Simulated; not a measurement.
**CHAlP (quartet): geometry optimisation**

Where does this start of CHAlP (quartet) end when it is relaxed?

Computed with an electronic-structure code, Gaussian basis. Level: UKS PBE0/def2-TZVP.

### 1 The system as given

4 atoms, charge 0, spin multiplicity 4.

Atoms are counted from 1 here; the program's logs count them from 0.

Bond lengths: Al1–C2 1.912 Å, Al1–H4 1.600 Å, C2–P3 1.749 Å. Angles: C2–Al1–H4 169.7°, Al1–C2–P3 134.2°.

Coordinates:

```xyz
4
CHAlP
Al   -1.66458    0.56095    0.00528
C     0.24777    0.55044    0.00721
P     1.45939   -0.71132   -0.00740
H    -3.24010    0.28339    0.00009
```

The start was built by rule and, where that kept it together, relaxed with GFN2-xTB. Sticks and bond lists go by distance. 

### 2 Relaxation

The input, in.yaml:

```yaml
crystal:
  periodic: [false, false, false]
  atoms:
    - {symbol: Al, position_ang: [-1.664582, 0.560949, 0.005284]}
    - {symbol: C, position_ang: [0.247773, 0.550444, 0.007208]}
    - {symbol: P, position_ang: [1.459393, -0.711316, -0.007400]}
    - {symbol: H, position_ang: [-3.240101, 0.283387, 0.000089]}
basis:
  gaussian: {orbitals: def2-TZVP}
magnetization: {spin_polarized: true, initial_magnetization: 3}
hamiltonian: {xc: pbe0}
relax: {f_tol: 0.004, max_steps: 80}
```

Launch:

```bash
$ dft run in.yaml --threads 1 --pin off --events-out ev --progress --plain --max-ram 2176MiB
```

Standard output (excerpt; [...] marks lines left out):

```text
Functional definition: PBE0
  name "PBE0"
  cite "Adamo & Barone, J. Chem. Phys. 110, 6158 (1999) doi:10.1063/1.478522"
  cite "Perdew, Burke & Ernzerhof, Phys. Rev. Lett. 77, 3865 (1996) doi:10.1103/PhysRevLett.77.3865"
  parent pbe
[...]
785 factors; their error is unknown
[...]
mean field -16925.51108297 eV, -622.0010597757 hartree, gradient 9.5e-9 eV, S^2 3.775619; 6 other end points of the search recorded, 0 dependent functions left out
[...]
reference -16925.51111107 eV, -622.0010608084 hartree; 19, 16 occupied and 92, 95 virtual orbitals, 785 factors
WARN: the results are in doubt because the forces break the atoms' symmetry
relax step   1: F+E_penalty+E_count = -16925.51108297 eV  Δ(F+E_penalty+E_count) = +0.000e0 eV  max|allowed force component| = 1.618e0 eV/Å  Δτ_max = 0.0000 Å  (300 SCF iters, accepted)
[...]
relax step   3: F+E_penalty+E_count = -16925.98238921 eV  Δ(F+E_penalty+E_count) = -2.083e-1 eV  max|allowed force component| = 1.369e0 eV/Å  Δτ_max = 0.1948 Å  (61 SCF iters, accepted)
[...]
relax step   5: F+E_penalty+E_count = -16926.23320482 eV  Δ(F+E_penalty+E_count) = -1.275e-1 eV  max|allowed force component| = 1.848e0 eV/Å  Δτ_max = 0.1950 Å  (68 SCF iters, accepted)
[...]
relax step   7: F+E_penalty+E_count = -16926.38670392 eV  Δ(F+E_penalty+E_count) = -6.121e-3 eV  max|allowed force component| = 1.664e-1 eV/Å  Δτ_max = 0.0990 Å  (56 SCF iters, accepted)
[...]
relax step   9: F+E_penalty+E_count = -16926.38851518 eV  Δ(F+E_penalty+E_count) = -3.239e-5 eV  max|allowed force component| = 2.352e-2 eV/Å  Δτ_max = 0.0072 Å  (61 SCF iters, accepted)
[...]
relax step  10: F+E_penalty+E_count = -16926.38855867 eV  Δ(F+E_penalty+E_count) = -4.349e-5 eV  max|allowed force component| = 2.523e-3 eV/Å  Δτ_max = 0.0036 Å  (62 SCF iters, accepted)
785 factors; their error is unknown
[...]
mean field -16926.38855867 eV, -622.0333064128 hartree, gradient 1.3e-6 eV, S^2 3.772460; 6 other end points of the search recorded, 0 dependent functions left out
[...]
reference -16926.38858839 eV, -622.0333075053 hartree; 19, 16 occupied and 92, 95 virtual orbitals, 785 factors
Total energy: -16926.38858839 eV, -622.0333075053 hartree
Atom 0 at    -1.818814     0.250528     0.601773 Å, force     0.002523    -0.000441    -0.000192 eV/Å
Atom 1 at    -0.028982     0.014516     0.027887 Å, force    -0.002508     0.000307     0.000681 eV/Å
Atom 2 at     1.620327    -0.260623    -0.213328 Å, force     0.000055     0.000030    -0.000069 eV/Å
Atom 3 at    -2.970048     0.679043    -0.411151 Å, force    -0.000070     0.000103    -0.000420 eV/Å
Dipole moment:    -0.083589    -0.005105     0.107345 e Å
```

Run time: 2.3 min. Hardware: 1 thread of Arm Neoverse V2, shared host; peak memory 0.31 GiB.

The steps of the relaxation:

| step | energy from step 1 (eV) | largest force component (eV/Å) |
| --- | --- | --- |
| 1 | 0.0000 | 1.6185 |
| 2 | -0.2630 | 0.7975 |
| 3 | -0.4713 | 1.3687 |
| 4 | -0.5946 | 1.6928 |
| 5 | -0.7221 | 1.8482 |
| 6 | -0.8695 | 0.3967 |
| 7 | -0.8756 | 0.1664 |
| 8 | -0.8774 | 0.0284 |
| 9 | -0.8774 | 0.0235 |
| 10 | -0.8775 | 0.0025 |

Bonds that changed most:

```
  bond  before (Å)  after (Å)  change (Å)
 C2–P3       1.749      1.689      -0.060
Al1–C2       1.912      1.894      -0.018
Al1–H4       1.600      1.592      -0.008
```

Mulliken charges at the end point, from the report:

```
atom  value (e)
 Al1       0.24
  C2      -0.19
  P3       0.03
  H4      -0.07
```

At the end: Bond lengths: Al1–C2 1.894 Å, Al1–H4 1.592 Å, C2–P3 1.689 Å. Angles: C2–Al1–H4 121.6°, Al1–C2–P3 170.4°.

### 3 Summary of results

```
                  quantity           value
                     steps              10
             energy gained        0.877 eV
shift from the start (rms)         0.381 Å
              total energy  -16926.3886 eV
             dipole moment          0.65 D
                      ⟨S²⟩           3.772
```

In words: The bonds of the start are those of the end. C2–P3 went from 1.749 to 1.689 Å. No vibrations were run, so this is a stationary point, not a proven minimum, and this spin need not be the ground state's.
